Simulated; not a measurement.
# HClO (triplet): correlated methods under varied settings at distance Cl1–H2 along a hydrogen transfer = 1.620 Å

Aim: run HClO (triplet) at one geometry under a spread of methods and options, and see what each costs and gives.

Method: the settings change from run to run; program: unnamed code, Gaussian basis.

6 further runs of the same task are left out: 2 for a mislabelled method, 4 that didn't finish.

## Step 1: The system

The geometry derives from fragments relaxed apart (PBE0/def2-TZVP) and kept rigid, so it is no stationary point. A hydrogen atom is moved between rigid fragments.

3 atoms, charge 0, spin multiplicity 3.

Atoms are counted from 1 here; the program's logs count them from 0.

Bond lengths: Cl1–H2 1.620 Å, H2–O3 0.990 Å. Angles: Cl1–H2–O3 180.0°.

## Step 2: CCSD on UHF/cc-pVDZ

Contents of in.yaml:

```yaml
crystal:
  periodic: [false, false, false]
  atoms:
    - {symbol: Cl, position_ang: [0.000000, 0.000000, -1.410000]}
    - {symbol: H, position_ang: [0.000000, 0.000000, 0.210000]}
    - {symbol: O, position_ang: [0.000000, 0.000000, 1.200000]}
basis:
  gaussian: {orbitals: cc-pVDZ}
magnetization: {spin_polarized: true, initial_magnetization: 2}
correlation: {method: ccsd, electrons: all}
scf: {omitted_lower_state_checks: [cluster_reference]}
```

Launch:

```
$ dft run in.yaml --threads 1 --pin off --events-out ev --progress --plain --max-ram 2393MiB
```

Standard output, shortened:

```text
Functional definition: HF
  name "HF"
  cite "Fock, Z. Phys. 61, 126 (1930) doi:10.1007/BF01340294"
  parent pbe
[...]
365 factors; integrals over basis functions are off by at most 1.4e-3 eV
[...]
mean field -14553.54140250 eV, -534.8327817972 hartree, gradient 4.0e-6 eV, S^2 2.027481; 16 other end points of the search recorded, 0 dependent functions left out
reference -14553.54140250 eV, -534.8327817972 hartree; 14, 12 occupied and 23, 25 virtual orbitals, 365 factors
second order -7.58068086 eV of doubles, -0.00000000 eV of singles
cycle   1  -8.17157508 eV  change   -5.9e-1 eV  update   5.4e-2
[...]
cycle  11  -8.40233402 eV  change   -1.2e-5 eV  update   1.9e-5
Total energy: -14561.94373652 eV, -535.1415618771 hartree
Checks for a lower state left out: cluster_reference
```

Run time: 2.1 s. Hardware: 1 thread of Arm Neoverse V1, shared host.

From the report: ⟨S²⟩ of the determinant 2.027 (pure triplet: 2.00); correlation -8.4023 eV; T1 0.010; largest double amplitude 0.04.

## Step 3: MP2 on ROHF/STO-3G

Contents of in.yaml:

```yaml
crystal:
  periodic: [false, false, false]
  atoms:
    - {symbol: Cl, position_ang: [0.000000, 0.000000, -1.410000]}
    - {symbol: H, position_ang: [0.000000, 0.000000, 0.210000]}
    - {symbol: O, position_ang: [0.000000, 0.000000, 1.200000]}
basis:
  gaussian: {orbitals: STO-3G}
magnetization: {spin_polarized: false, initial_magnetization: 2}
correlation: {method: mp2, electrons: valence}
accuracy: high
output: {forces: true}
```

The command is unchanged.

Standard output, shortened:

```text
Functional definition: HF
  name "HF"
  cite "Fock, Z. Phys. 61, 126 (1930) doi:10.1007/BF01340294"
  parent pbe
[...]
228 factors; integrals over basis functions are off by at most 5.0e-8 eV
[...]
mean field -14391.50753230 eV, -528.8781468977 hartree, gradient 3.1e-8 eV, S^2 2.000000; 17 other end points of the search recorded, 0 dependent functions left out
[...]
6 core orbitals not correlated: weight in the atoms' cores, before any rotation towards them, 1.000 or more for the frozen orbitals, at most 0.000 for the correlated occupied ones
reference -14391.50753230 eV, -528.8781468977 hartree; 8, 6 occupied and 1, 3 virtual orbitals, 228 factors
second order -0.52251944 eV of doubles, -0.09243798 eV of singles
[...]
Total energy: -14392.12248972 eV, -528.9007461661 hartree
Atom 0 at     0.000000     0.000000    -1.410000 Å, force     0.000000    -0.000000    -1.628856 eV/Å
Atom 1 at     0.000000     0.000000     0.210000 Å, force    -0.000000     0.000000    -3.526039 eV/Å
Atom 2 at     0.000000     0.000000     1.200000 Å, force    -0.000000     0.000000     5.154895 eV/Å
Dipole moment:     0.000000    -0.000000     0.020245 e Å
```

It took 0.57 s on 1 thread of Arm Neoverse V1, shared host.

## Step 4: NEVPT2(2,7)/6-31G*

in.yaml: that of step 3 with these lines changed.

```diff
@@ -7,6 +7,4 @@
 basis:
-  gaussian: {orbitals: STO-3G}
+  gaussian: {orbitals: "6-31G*"}
 magnetization: {spin_polarized: false, initial_magnetization: 2}
-correlation: {method: mp2, electrons: valence}
-accuracy: high
-output: {forces: true}
+correlation: {method: sc_nevpt2, electrons: outside_noble_gas, active_space: {window: {electrons: 2, orbitals: 7}}}
```

Same command.

Standard output, shortened:

```text
Functional definition: HF
  name "HF"
  cite "Fock, Z. Phys. 61, 126 (1930) doi:10.1007/BF01340294"
  parent pbe
[...]
321 factors; integrals over basis functions are off by at most 5.6e-4 eV
[...]
mean field -14552.17895105 eV, -534.7827126299 hartree, gradient 1.7e-6 eV, S^2 2.000000; 16 other end points of the search recorded, 0 dependent functions left out
reference -14552.17895105 eV, -534.7827126299 hartree; 14, 12 occupied and 22, 24 virtual orbitals, 321 factors
state -14552.22134350 eV, -534.7842705236 hartree
state -14552.22134350 eV, -534.7842705236 hartree; corrected -14559.25144120 eV, -535.0426218489 hartree
state -14551.44603388 eV, -534.7557784206 hartree
state -14551.44603388 eV, -534.7557784206 hartree; corrected -14557.86135033 eV, -534.9915369518 hartree
state -14552.22134350 eV, -534.7842705236 hartree; corrected -14559.25144120 eV, -535.0426218489 hartree
WARN: 3 active orbitals are nearly empty or full. The corrections depend on them more than the energy does, and are more stable in an active space without them
Total energy: -14559.25144120 eV, -535.0426218489 hartree
```

It took 7 s on 1 thread of Arm Neoverse V1, shared host.

From the report: 24 determinants; active occupations 1.00, 1.00, 0.00, 0.00, 0.00, 0.00, 0.00. The report marks this result as in doubt.

## Step 5: The runs in one table

 † marks a result that the program doubts.

```csv
level,correlated,functions,energy (eV),time
CCSD on UHF/cc-pVDZ,all,37,-14561.9437,2.1 s
MP2 on ROHF/STO-3G,valence,15,-14392.1225,0.57 s
"NEVPT2(2,7)/6-31G* †",outside noble gas,36,-14559.2514,7 s
```

## Step 6: Results

```
quantity                       value
    runs                           3
quickest  MP2 on ROHF/STO-3G, 0.57 s
 slowest   NEVPT2(2,7)/6-31G* †, 7 s
```

**Reading.** Total energies in different bases, with other cores or another treatment of relativity can't be set against each other. NEVPT2(2,7)/6-31G* † took 12 times as long as MP2 on ROHF/STO-3G; the jobs differ in more than the method.
